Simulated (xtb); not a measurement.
xtb input (GFN2-xTB):

```bash
xtb mol.xyz --gfn 2 --sp --chrg 0 --uhf 2
```
mol.xyz:
```
3

C     -0.50076219    -0.28146886     0.18228277
N      0.63541505     0.21282904    -0.13431407
H     -1.44333219     0.19900991    -0.15349818
```

Output:

```
-----------------------------------------------------------
     |                   =====================                   |
     |                           x T B                           |
     |                   =====================                   |
     |                         S. Grimme                         |
     |          Mulliken Center for Theoretical Chemistry        |
     |                    University of Bonn                     |
      -----------------------------------------------------------

   xtb is free software: you can redistribute it and/or modify it under
   the terms of the GNU Lesser General Public License as published by
   the Free Software Foundation, either version 3 of the License, or
   (at your option) any later version.

   xtb is distributed in the hope that it will be useful,
   but WITHOUT ANY WARRANTY; without even the implied warranty of
   MERCHANTABILITY or FITNESS FOR A PARTICULAR PURPOSE.  See the
   GNU Lesser General Public License for more details.

   Cite this work as:
   * C. Bannwarth, E. Caldeweyher, S. Ehlert, A. Hansen, P. Pracht,
     J. Seibert, S. Spicher, S. Grimme, WIREs Comput. Mol. Sci., 2020, 11,
     e01493. DOI: 10.1002/wcms.1493

   for GFN2-xTB:
   * C. Bannwarth, S. Ehlert and S. Grimme., J. Chem. Theory Comput., 2019,
     15, 1652-1671. DOI: 10.1021/acs.jctc.8b01176
   for GFN1-xTB:
   * S. Grimme, C. Bannwarth, P. Shushkov, J. Chem. Theory Comput., 2017,
     13, 1989-2009. DOI: 10.1021/acs.jctc.7b00118
   for GFN0-xTB:
   * P. Pracht, E. Caldeweyher, S. Ehlert, S. Grimme, ChemRxiv, 2019, preprint.
     DOI: 10.26434/chemrxiv.8326202.v1
   for GFN-FF:
   * S. Spicher and S. Grimme, Angew. Chem. Int. Ed., 2020, 59, 15665-15673.
     DOI: 10.1002/anie.202004239

   for ALPB and GBSA implicit solvation:
   * S. Ehlert, M. Stahn, S. Spicher, S. Grimme, J. Chem. Theory Comput.,
     2021, 17, 4250-4261. DOI: 10.1021/acs.jctc.1c00471

   for ddCOSMO and CPCM-X implicit solvation:
   * M. Stahn, S. Ehlert, S. Grimme, J. Phys. Chem. A,
     2023, XX, XXXX-XXXX. DOI: 10.1021/acs.jpca.3c04382

   for DFT-D4:
   * E. Caldeweyher, C. Bannwarth and S. Grimme, J. Chem. Phys., 2017,
     147, 034112. DOI: 10.1063/1.4993215
   * E. Caldeweyher, S. Ehlert, A. Hansen, H. Neugebauer, S. Spicher,
     C. Bannwarth and S. Grimme, J. Chem. Phys., 2019, 150, 154122.
     DOI: 10.1063/1.5090222
   * E. Caldeweyher, J.-M. Mewes, S. Ehlert and S. Grimme, Phys. Chem. Chem. Phys.
     2020, 22, 8499-8512. DOI: 10.1039/D0CP00502A

   for sTDA-xTB:
   * S. Grimme and C. Bannwarth, J. Chem. Phys., 2016, 145, 054103.
     DOI: 10.1063/1.4959605

   in the mass-spec context:
   * V. Asgeirsson, C. Bauer and S. Grimme, Chem. Sci., 2017, 8, 4879.
     DOI: 10.1039/c7sc00601b
   * J. Koopman and S. Grimme, ACS Omega 2019, 4, 12, 15120-15133.
     DOI: 10.1021/acsomega.9b02011

   for metadynamics refer to:
   * S. Grimme, J. Chem. Theory Comput., 2019, 155, 2847-2862
     DOI: 10.1021/acs.jctc.9b00143

   for SPH calculations refer to:
   * S. Spicher and S. Grimme, J. Chem. Theory Comput., 2021, 17, 1701-1714
     DOI: 10.1021/acs.jctc.0c01306

   for ONIOM refer to:
   * C. Plett, A. Katbashev, S. Ehlert, S. Grimme, M. Bursch,
     Phys. Chem. Chem. Phys., 2023, 25, 17860-17868. DOI: 10.1039/D3CP02178E

   for DIPRO refer to:
   * J. Kohn, N. Gildemeister, S. Grimme, D. Fazzi, A. Hansen,
     J. Chem. Phys., 2023, just accepted.

   for PTB refer to:
   * S. Grimme, M. Mueller, A. Hansen, J. Chem. Phys., 2023, 158, 124111.
     DOI: 10.1063/5.0137838

   with help from (in alphabetical order)
   P. Atkinson, C. Bannwarth, F. Bohle, G. Brandenburg, E. Caldeweyher
   M. Checinski, S. Dohm, S. Ehlert, S. Ehrlich, I. Gerasimov, C. Hölzer
   A. Katbashev, J. Kohn, J. Koopman, C. Lavigne, S. Lehtola, F. März, M. Müller,
   F. Musil, H. Neugebauer, J. Pisarek, C. Plett, P. Pracht, F. Pultar,
   J. Seibert, P. Shushkov, S. Spicher, M. Stahn, M. Steiner, T. Strunk,
   J. Stückrath, T. Rose, and J. Unsleber

   ID    Z sym.   atoms
    1    6 C      1
    2    7 N      2
    3    1 H      3

           -------------------------------------------------
          |                Calculation Setup                |
           -------------------------------------------------

           -------------------------------------------------
          |                 G F N 2 - x T B                 |
           -------------------------------------------------

        Reference                      10.1021/acs.jctc.8b01176
      * Hamiltonian:
        H0-scaling (s, p, d)           1.850000    2.230000    2.230000
        zeta-weighting                 0.500000
      * Dispersion:
        s8                             2.700000
        a1                             0.520000
        a2                             5.000000
        s9                             5.000000
      * Repulsion:
        kExp                           1.500000    1.000000
        rExp                           1.000000
      * Coulomb:
        alpha                          2.000000
        third order                    shell-resolved
        anisotropic                    true
        a3                             3.000000
        a5                             4.000000
        cn-shift                       1.200000
        cn-exp                         4.000000
        max-rad                        5.000000

          ...................................................
          :                      SETUP                      :
          :.................................................:
          :  # basis functions                   9          :
          :  # atomic orbitals                   9          :
          :  # shells                            5          :
          :  # electrons                        10          :
          :  max. iterations                   250          :
          :  Hamiltonian                  GFN2-xTB          :
          :  restarted?                      false          :
          :  GBSA solvation                  false          :
          :  PC potential                    false          :
          :  electronic temp.          300.0000000     K    :
          :  accuracy                    1.0000000          :
          :  -> integral cutoff          0.2500000E+02      :
          :  -> integral neglect         0.1000000E-07      :
          :  -> SCF convergence          0.1000000E-05 Eh   :
          :  -> wf. convergence          0.1000000E-03 e    :
          :  Broyden damping             0.4000000          :
          :  net charge                          0          :
          :  unpaired electrons                  2          :
          ...................................................

 iter      E             dE          RMSdq      gap      omega  full diag
   1     -5.2622321 -0.526223E+01  0.743E+00    1.24       0.0  T
   2     -5.2044118  0.578203E-01  0.815E+00    1.46       1.0  T
   3     -5.3673629 -0.162951E+00  0.370E+00    1.31       1.0  T
   4     -5.3556602  0.117027E-01  0.239E+00    1.20       1.0  T
   5     -5.3690240 -0.133638E-01  0.493E-01    1.26       1.0  T
   6     -5.3692287 -0.204762E-03  0.126E-01    1.27       1.0  T
   7     -5.3692037  0.250208E-04  0.108E-01    1.28       1.0  T
   8     -5.3692351 -0.313854E-04  0.706E-03    1.28       8.2  T
   9     -5.3692351  0.241755E-07  0.548E-03    1.28      10.5  T
  10     -5.3692351 -0.566442E-07  0.125E-03    1.28      46.3  T
  11     -5.3692351 -0.312923E-08  0.608E-04    1.28      95.0  T
  12     -5.3692352 -0.101855E-08  0.120E-04    1.28     480.0  T

   *** convergence criteria satisfied after 12 iterations ***

         #    Occupation            Energy/Eh            Energy/eV
      -------------------------------------------------------------
         1        2.0000           -0.6530421             -17.7702
         2        2.0000           -0.5689179             -15.4810
         3        2.0000           -0.4941393             -13.4462
         4        2.0000           -0.4854104             -13.2087
         5        1.0000           -0.4641469             -12.6301
         6        1.0000           -0.3264167              -8.8822 (HOMO)
         7                         -0.2795149              -7.6060 (LUMO)
         8                          0.1420842               3.8663
         9                          0.4071997              11.0805
      -------------------------------------------------------------
                  HL-Gap            0.0469018 Eh            1.2763 eV
             Fermi-level           -0.3888722 Eh          -10.5818 eV

 transition dipole moment (au) for excitation:           5           6
     X       Y       Z
   0.3503   0.2740  -0.1793  total (au/Debye):    0.480   1.219
 dE (eV)             :    3.748
 oscillator strength :  0.29865E-01

 SCC (total)                   0 d,  0 h,  0 min,  0.002 sec
 SCC setup                      ...        0 min,  0.000 sec (  5.582%)
 Dispersion                     ...        0 min,  0.000 sec (  1.640%)
 classical contributions        ...        0 min,  0.000 sec (  3.526%)
 integral evaluation            ...        0 min,  0.000 sec (  7.655%)
 iterations                     ...        0 min,  0.001 sec ( 55.045%)
 molecular gradient             ...        0 min,  0.000 sec ( 11.117%)
 printout                       ...        0 min,  0.000 sec ( 14.868%)

         :::::::::::::::::::::::::::::::::::::::::::::::::::::
         ::                     SUMMARY                     ::
         :::::::::::::::::::::::::::::::::::::::::::::::::::::
         :: total energy              -5.315233102254 Eh    ::
         :: gradient norm              0.112260285554 Eh/a0 ::
         :: HOMO-LUMO gap              1.276261610627 eV    ::
         ::.................................................::
         :: SCC energy                -5.369235150685 Eh    ::
         :: -> isotropic ES            0.001937297988 Eh    ::
         :: -> anisotropic ES          0.000675872849 Eh    ::
         :: -> anisotropic XC          0.009663762957 Eh    ::
         :: -> dispersion             -0.000483961157 Eh    ::
         :: repulsion energy           0.054002048431 Eh    ::
         :: add. restraining           0.000000000000 Eh    ::
         :: total charge               0.000000000000 e     ::
         :::::::::::::::::::::::::::::::::::::::::::::::::::::

           -------------------------------------------------
          |                Property Printout                |
           -------------------------------------------------

    * Orbital Energies and Occupations

         #    Occupation            Energy/Eh            Energy/eV
      -------------------------------------------------------------
         1        2.0000           -0.6530421             -17.7702
         2        2.0000           -0.5689179             -15.4810
         3        2.0000           -0.4941393             -13.4462
         4        2.0000           -0.4854104             -13.2087
         5        1.0000           -0.4641469             -12.6301
         6        1.0000           -0.3264167              -8.8822 (HOMO)
         7                         -0.2795149              -7.6060 (LUMO)
         8                          0.1420842               3.8663
         9                          0.4071997              11.0805
      -------------------------------------------------------------
                  HL-Gap            0.0469018 Eh            1.2763 eV
             Fermi-level           -0.3888722 Eh          -10.5818 eV

     #   Z          covCN         q      C6AA      α(0)
     1   6 C        1.832    -0.013    31.510     9.069
     2   7 N        0.910    -0.110    23.415     6.999
     3   1 H        0.922     0.123     1.589     1.971
Note: The following floating-point exceptions are signalling: IEEE_DENORMAL
normal termination of xtb

 Mol. C6AA /au·bohr⁶  :        136.762790
 Mol. C8AA /au·bohr⁸  :       3273.194199
 Mol. α(0) /au        :         18.038623

Wiberg/Mayer (AO) data.
largest (>0.10) Wiberg bond orders for each atom

 ---------------------------------------------------------------------------
     #   Z sym  total        # sym  WBO       # sym  WBO       # sym  WBO
 ---------------------------------------------------------------------------
     1   6 C    3.240 --     2 N    2.404     3 H    0.836
     2   7 N    2.531 --     1 C    2.404     3 H    0.127
     3   1 H    0.963 --     1 C    0.836     2 N    0.127
 ---------------------------------------------------------------------------

Topologies differ in total number of bonds
Writing topology from bond orders to xtbtopo.mol

molecular dipole:
                 x           y           z       tot (Debye)
 q only:       -0.456       0.009      -0.012
   full:       -0.641       0.040      -0.036       1.635
molecular quadrupole (traceless):
                xx          xy          yy          xz          yz          zz
 q only:        0.747      -0.279      -0.378       0.203       0.000      -0.369
  q+dip:        2.311      -0.493      -1.168       0.378       0.012      -1.143
   full:        1.624      -0.733      -1.011       0.519       0.461      -0.613

           -------------------------------------------------
          | TOTAL ENERGY               -5.315233102254 Eh   |
          | GRADIENT NORM               0.112260285554 Eh/α |
          | HOMO-LUMO GAP               1.276261610627 eV   |
           -------------------------------------------------

------------------------------------------------------------------------
------------------------------------------------------------------------
 total:
 SCF:
```
